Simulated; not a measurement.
A calculation on zinc-blende CdSe returned lattice constant a 6.008 Å, bulk modulus 58.0 GPa, band gap 0.41 eV.

For reference: lattice constant a 6.077 Å (measured, room temperature, not corrected to a static lattice, our sources range from 6.052 to 6.084; as tabulated in arXiv:1206.3780).

**Question.** Which level of theory produced these numbers?
A) Hartree–Fock
B) HSE06
C) LDA
D) PBE0

**Answer.** C, LDA

The others give: HSE06 6.144 Å, 50.4 GPa, 1.47 eV; PBE0 6.139 Å, 51.1 GPa, 2.06 eV; Hartree–Fock 6.300 Å, 47.3 GPa, 7.19 eV.

Unless a cell is named, each level is at its own relaxed cell (Hartree–Fock 31.26, HSE06 28.99, LDA 27.10, PBE0 28.91 Å³/atom).

Levels without +SOC have no spin–orbit coupling; where heavier elements are present it shifts gaps, mostly down, and can invert bands. Density-functional gaps are differences of (generalised) Kohn–Sham levels.

Caveats: Hartree–Fock, which leaves out electron correlation, gives a cell over a tenth larger in volume than the measured one, in the same zinc-blende phase. The program's density-functional and Hartree–Fock values are scalar-relativistic unless marked +SOC, with PAW data made under PBE.
